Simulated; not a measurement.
# SiH5 (doublet): one geometry, many settings at distance Si1–H5 along a hydrogen transfer = 1.742 Å

What do other methods and options give for SiH5 (doublet) at this geometry, and how long do they take?

Method: the settings change from run to run; program: unnamed code, Gaussian basis.

11 further runs of the same task are left out: 1 for a mislabelled method, 8 that didn't finish, 2 set aside as unsound or not needed.

## Step 1: The system

The geometry derives from fragments relaxed apart (PBE0/def2-TZVP) and kept rigid, so it is no stationary point. A hydrogen atom is moved between rigid fragments.

6 atoms, charge 0, spin multiplicity 2.

Atoms are counted from 1 here; the program's logs count them from 0.

Bond lengths: Si1–H2 1.485 Å, Si1–H3 1.485 Å, Si1–H4 1.485 Å, H5–H6 0.788 Å. Angles: H2–Si1–H3 109.5°, H2–Si1–H4 109.5°, H3–Si1–H4 109.5°.

## Step 2: CASSCF(1,4)/6-31G

in.yaml reads:

```yaml
crystal:
  periodic: [false, false, false]
  atoms:
    - {symbol: Si, position_ang: [-0.084815, 0.000000, 0.000000]}
    - {symbol: H, position_ang: [-0.579687, 1.399708, 0.000000]}
    - {symbol: H, position_ang: [-0.579687, -0.699854, 1.212183]}
    - {symbol: H, position_ang: [-0.579687, -0.699854, -1.212183]}
    - {symbol: H, position_ang: [1.657185, 0.000000, 0.000000]}
    - {symbol: H, position_ang: [2.445185, 0.000000, 0.000000]}
basis:
  gaussian: {orbitals: 6-31G}
magnetization: {spin_polarized: false, initial_magnetization: 1}
correlation: {active_space: {window: {electrons: 1, orbitals: 4}, states: [{multiplicity: 2, weights: [1, 0.5, 0.5]}], root: 1}}
```

Launch:

```
> dft run in.yaml --threads 1 --pin off --events-out ev --progress --plain --max-ram 2393MiB
```

The program printed:

```text
Functional definition: HF
  name "HF"
  cite "Fock, Z. Phys. 61, 126 (1930) doi:10.1007/BF01340294"
  parent pbe
  exchange = exact_x
  correlation = 0
508 factors; integrals over basis functions are off by at most 6.5e-8 eV
mean field evaluation 1: about -7935.7641 eV, gradient 7.9e0 eV
mean field evaluation 2: about -7935.7665 eV, gradient 7.9e0 eV
mean field evaluation 4: about -7936.1831 eV, gradient 2.8e-1 eV
mean field evaluation 8: about -7936.1844 eV, gradient 2.3e-6 eV
mean field -7936.18443805 eV, -291.6493987593 hartree, gradient 6.4e-6 eV, S^2 0.750000; 0 other end points of the search recorded, 0 dependent functions left out
reference -7936.18443805 eV, -291.6493987593 hartree; 10, 9 occupied and 13, 14 virtual orbitals, 508 factors
state -7936.10642191 eV, -291.6465317192 hartree
state -7930.50379933 eV, -291.4406391370 hartree
state -7930.50379879 eV, -291.4406391172 hartree
Total energy: -7930.50379933 eV, -291.4406391370 hartree
```

Wall time 0.51 s (1 thread of Arm Neoverse N1, shared host).

From the report: 4 determinants; active occupations (of the averaged states) 0.50, 0.25, 0.25, 0.00.

## Step 3: CASCI(7,6)/6-31G

Edit in.yaml of step 2 so:

```diff
@@ -12,2 +12,3 @@
 magnetization: {spin_polarized: false, initial_magnetization: 1}
-correlation: {active_space: {window: {electrons: 1, orbitals: 4}, states: [{multiplicity: 2, weights: [1, 0.5, 0.5]}], root: 1}}
+correlation: {active_space: {window: {electrons: 7, orbitals: 6}, fixed_orbitals: true}}
+output: {forces: true}
```

Launched as before.

The program printed (excerpt; [...] marks lines left out):

```text
Functional definition: HF
  name "HF"
  cite "Fock, Z. Phys. 61, 126 (1930) doi:10.1007/BF01340294"
  parent pbe
[...]
300 factors; integrals over basis functions are off by at most 8.3e-4 eV
[...]
mean field -7936.18432292 eV, -291.6493945285 hartree, gradient 6.2e-6 eV, S^2 0.750000; 0 other end points of the search recorded, 0 dependent functions left out
reference -7936.18432292 eV, -291.6493945285 hartree; 10, 9 occupied and 13, 14 virtual orbitals, 300 factors
state -7936.31424018 eV, -291.6541688994 hartree
[...]
Total energy: -7936.31424018 eV, -291.6541688994 hartree
Atom 0 at    -0.084815     0.000000     0.000000 Å, force    -1.861628    -0.000004     0.000000 eV/Å
Atom 1 at    -0.579687     1.399708     0.000000 Å, force    -0.102463     0.304801     0.000000 eV/Å
Atom 2 at    -0.579687    -0.699854     1.212183 Å, force    -0.102462    -0.152399     0.263961 eV/Å
Atom 3 at    -0.579687    -0.699854    -1.212183 Å, force    -0.102462    -0.152399    -0.263961 eV/Å
Atom 4 at     1.657185     0.000000     0.000000 Å, force     1.508936    -0.000000    -0.000000 eV/Å
Atom 5 at     2.445185     0.000000     0.000000 Å, force     0.660079     0.000000     0.000000 eV/Å
Dipole moment:     0.062334     0.000000    -0.000000 e Å
```

It took 0.33 s on 1 thread of Arm Neoverse N1, shared host.

From the report: 152 determinants; active occupations 2.00, 2.00, 2.00, 1.00, 0.00, 0.00.

## Step 4: MP2 on ROHF/6-31G*

Edit in.yaml of step 3 so:

```diff
@@ -10,5 +10,5 @@
 basis:
-  gaussian: {orbitals: 6-31G}
+  gaussian: {orbitals: "6-31G*"}
 magnetization: {spin_polarized: false, initial_magnetization: 1}
-correlation: {active_space: {window: {electrons: 7, orbitals: 6}, fixed_orbitals: true}}
-output: {forces: true}
+correlation: {method: mp2, electrons: valence}
+accuracy: high
```

The command is unchanged.

The program printed:

```text
Functional definition: HF
  name "HF"
  cite "Fock, Z. Phys. 61, 126 (1930) doi:10.1007/BF01340294"
  parent pbe
  exchange = exact_x
  correlation = 0
613 factors; integrals over basis functions are off by at most 4.7e-9 eV
mean field evaluation 1: about -7936.6583 eV, gradient 9.2e0 eV
mean field evaluation 2: about -7936.6876 eV, gradient 9.2e0 eV
mean field evaluation 4: about -7937.2699 eV, gradient 4.3e-1 eV
mean field evaluation 8: about -7937.2724 eV, gradient 1.7e-4 eV
mean field -7937.27237738 eV, -291.6893797924 hartree, gradient 1.5e-8 eV, S^2 0.750000; 0 other end points of the search recorded, 0 dependent functions left out
mean field evaluation 16: about -7936.6990 eV, gradient 7.6e0 eV
5 core orbitals not correlated: weight in the atoms' cores, before any rotation towards them, 1.000 or more for the frozen orbitals, at most 0.000 for the correlated occupied ones
reference -7937.27237738 eV, -291.6893797924 hartree; 5, 4 occupied and 19, 20 virtual orbitals, 613 factors
second order -2.48445330 eV of doubles, -0.07827924 eV of singles
Total energy: -7939.83510993 eV, -291.7835584762 hartree
```

Run time: 0.45 s. Hardware: 1 thread of Arm Neoverse N1, shared host.

## Step 5: CCSDT(Q)/B on ROHF/6-31G

Edit in.yaml of step 4 so:

```diff
@@ -10,5 +10,6 @@
 basis:
-  gaussian: {orbitals: "6-31G*"}
+  gaussian: {orbitals: 6-31G}
 magnetization: {spin_polarized: false, initial_magnetization: 1}
-correlation: {method: mp2, electrons: valence}
+correlation: {method: ccsdt_q_b, electrons: valence, diis_vectors: 1}
 accuracy: high
+output: {forces: true}
```

The command is unchanged.

The program printed:

```text
Functional definition: HF
  name "HF"
  cite "Fock, Z. Phys. 61, 126 (1930) doi:10.1007/BF01340294"
  parent pbe
  exchange = exact_x
  correlation = 0
538 factors; integrals over basis functions are off by at most 4.5e-9 eV
mean field evaluation 1: about -7935.7639 eV, gradient 7.9e0 eV
mean field evaluation 2: about -7935.7665 eV, gradient 7.9e0 eV
mean field evaluation 4: about -7936.1832 eV, gradient 2.8e-1 eV
mean field evaluation 8: about -7936.1844 eV, gradient 2.5e-7 eV
mean field evaluation 16: about -7936.1844 eV, gradient 8.8e-9 eV
mean field -7936.18443807 eV, -291.6493987600 hartree, gradient 8.8e-9 eV, S^2 0.750000; 0 other end points of the search recorded, 0 dependent functions left out
5 core orbitals not correlated: weight in the atoms' cores, before any rotation towards them, 1.000 or more for the frozen orbitals, at most 0.000 for the correlated occupied ones
reference -7936.18443807 eV, -291.6493987600 hartree; 5, 4 occupied and 13, 14 virtual orbitals, 538 factors
second order -1.89025174 eV of doubles, -0.06670606 eV of singles
cycle   1  -2.45675703 eV  change   -5.0e-1 eV  update   5.9e-2
cycle   2  -2.72941633 eV  change   -2.7e-1 eV  update   2.6e-2
cycle   3  -2.74323270 eV  change   -1.4e-2 eV  update   6.2e-3
cycle   4  -2.74582309 eV  change   -2.6e-3 eV  update   2.8e-3
cycle   5  -2.74413215 eV  change    1.7e-3 eV  update   1.0e-3
cycle   6  -2.74291372 eV  change    1.2e-3 eV  update   5.4e-4
cycle   7  -2.74242080 eV  change    4.9e-4 eV  update   2.4e-4
cycle   8  -2.74228925 eV  change    1.3e-4 eV  update   1.1e-4
cycle   9  -2.74224823 eV  change    4.1e-5 eV  update   4.9e-5
cycle  10  -2.74223811 eV  change    1.0e-5 eV  update   2.4e-5
cycle  11  -2.74223096 eV  change    7.1e-6 eV  update   1.3e-5
cycle  12  -2.74222829 eV  change    2.7e-6 eV  update   6.7e-6
cycle  13  -2.74222661 eV  change    1.7e-6 eV  update   3.6e-6
cycle  14  -2.74222619 eV  change    4.2e-7 eV  update   1.9e-6
cycle  15  -2.74222587 eV  change    3.2e-7 eV  update   1.0e-6
cycle  16  -2.74222578 eV  change    9.4e-8 eV  update   5.9e-7
cycle  17  -2.74222566 eV  change    1.2e-7 eV  update   3.3e-7
cycle  18  -2.74222562 eV  change    3.8e-8 eV  update   1.9e-7
cycle  19  -2.74222557 eV  change    4.8e-8 eV  update   1.0e-7
cycle  20  -2.74222555 eV  change    1.7e-8 eV  update   5.9e-8
cycle  21  -2.74222553 eV  change    2.6e-8 eV  update   3.5e-8
cycle  22  -2.74222553 eV  change   -7.5e-9 eV  update   2.3e-8
cycle  23  -2.74222552 eV  change    1.1e-8 eV  update   1.7e-8
cycle  24  -2.74222553 eV  change   -8.3e-9 eV  update   1.7e-8
cycle  25  -2.74222553 eV  change  -3.2e-10 eV  update   8.7e-9
cycle  26  -2.74222553 eV  change    2.4e-9 eV  update   4.1e-9
cycle  27  -2.74222553 eV  change    1.4e-9 eV  update   1.5e-9
cycle  28  -2.74222553 eV  change   4.6e-10 eV  update  5.3e-10
perturbative correction -0.00097598 eV, -0.0000358667 hartree
the calculation of the forces begins
Total energy: -7938.92763958 eV, -291.7502095561 hartree
Atom 0 at    -0.084815     0.000000     0.000000 Å, force    -1.632970    -0.000004     0.000000 eV/Å
Atom 1 at    -0.579687     1.399708     0.000000 Å, force    -0.163605     0.608079     0.000000 eV/Å
Atom 2 at    -0.579687    -0.699854     1.212183 Å, force    -0.163603    -0.304037     0.526607 eV/Å
Atom 3 at    -0.579687    -0.699854    -1.212183 Å, force    -0.163603    -0.304037    -0.526607 eV/Å
Atom 4 at     1.657185     0.000000     0.000000 Å, force     0.801958    -0.000000     0.000000 eV/Å
Atom 5 at     2.445185     0.000000     0.000000 Å, force     1.321822     0.000000    -0.000000 eV/Å
Dipole moment:     0.082247     0.000000     0.000000 e Å
```

Run time: 22 s. Hardware: 1 thread of Arm Neoverse N1, shared host.

From the report: correlation -2.7432 eV; T1 0.018; largest double amplitude 0.04.

## Step 6: The runs in one table

Where basis and cores are those of an earlier FCI/6-31G run (-7938.9279 eV), and the state is the same kind, the miss against it is given.

| level | correlated | functions | energy (eV) | from FCI (meV) | time |
| --- | --- | --- | --- | --- | --- |
| CASSCF(1,4)/6-31G (excited root 1 of an average) |  | 23 | -7930.5038 |  | 0.51 s |
| CASCI(7,6)/6-31G |  | 23 | -7936.3142 | 2613.7 | 0.33 s |
| MP2 on ROHF/6-31G* | valence | 29 | -7939.8351 |  | 0.45 s |
| CCSDT(Q)/B on ROHF/6-31G | valence | 23 | -7938.9276 | 0.3 | 22 s |

## Step 7: What came out

| quantity | value |
| --- | --- |
| runs | 4 |
| quickest | CASCI(7,6)/6-31G, 0.33 s |
| slowest | CCSDT(Q)/B on ROHF/6-31G, 22 s |

**Reading.** Total energies in different bases, with other cores or another treatment of relativity can't be set against each other. CCSDT(Q)/B on ROHF/6-31G took 67 times as long as CASCI(7,6)/6-31G; the jobs differ in more than the method. Hartree-Fock, CASSCF and CASCI lack dynamic correlation by design.
